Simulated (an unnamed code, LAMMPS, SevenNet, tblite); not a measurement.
# Wurtzite CdS, c axis length

Reference value: 6.714 Å (measured, temperature not stated, not corrected to a static lattice; as tabulated in Biswas et al. (2022), arXiv:2106.08875).

| level (code) | value (Å) | difference (%) |
|---|---|---|
| ionic model grunwald2012 (rigid ions, LAMMPS) | 6.592 | -1.82 |
| GFN1-xTB (tblite) | 6.908 | +2.89 |
| SevenNet-0 (SevenNet) | 6.863 | +2.22 |
| LDA (unnamed code) | 6.639 | -1.12 |
| PBE (unnamed code) | 6.830 | +1.73 |
| PBE-D3(BJ) (unnamed code) | 6.748 | +0.51 |
| PBE-D4 (unnamed code) | 6.748 | +0.51 |
| r²SCAN (unnamed code) | 6.766 | +0.77 |
| HSE06 (unnamed code) | 6.775 | +0.91 |

Leaving aside ionic model grunwald2012, which can be fitted to such values or carry a doubt: The reference's temperature isn't stated, so close values are not ranked against it. Off by more than 1.75 % (a bound picked here): GFN1-xTB (+2.89 %), SevenNet-0 (+2.22 %).

The measured value isn't corrected to a static lattice, so vibrations enter the comparison. A static lattice is as a rule a little smaller than the measured one.  GFN1-xTB: the method was fitted mainly to molecules. GFN1-xTB: this level closes the gap of the solid. GFN1-xTB: the run uses a supercell at the zone centre in place of a k mesh. Cutoffs and k meshes differ between the levels. The unnamed code's density-functional and Hartree–Fock values are scalar-relativistic unless marked +SOC, with PAW data made under PBE.

Empirical potentials (ionic model grunwald2012) are fitted to chosen data, which need not cover the solid at hand: agreement can be built in, and what lay outside the fit can be far off. Machine-learned potentials (SevenNet-0) are trained on DFT data, which may include these solids.

Differences are worked out from the printed values.

The unnamed code is a first-principles code.
